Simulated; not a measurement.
With PBE in a plane-wave PAW code, KTaO3 in the cubic perovskite structure (Pm-3m) relaxes to a = 4.023 Å. K has 12 nearest neighbours from 2.84 Å (cuboctahedral); Ta has 6 nearest neighbours from 2.01 Å (octahedral). Against the elements it lies at -2.65 eV/atom, with no fitted shifts.

It is gapped at this level: 2.17 eV (indirect). The valence maximum lies at R and the conduction minimum at Γ. Gap from PBE with spin–orbit coupling: 2.03 eV.

The bulk modulus is 189 GPa.

Measured, for comparison: gap (eV) 3.64 [indirect; temperature not stated; as given in Burak Himmetoglu, Anderson Janotti, Journal of Physics Condensed Matter (2016), arXiv:1601.06205] against 2.17 (2.03 with spin–orbit coupling); B₀ (GPa) 220 [temperature not stated; as given in S. Tinte, M. G. Stachiotti, C. O. Rodriguez et al., Physical review. B, Condensed matter (1998), arXiv:cond-mat/9809379] against 189. The calculation is for a static lattice.

The PBE relaxation kept the symmetry of its start. The run is not spin-polarised. The references are the lowest solids computed at this level, not always the standard phases (solids in place of the gases). Scalar-relativistic: spin–orbit coupling is off unless named, which matters more the heavier the elements.

Potentials: the earlier of the program's two PAW sets.
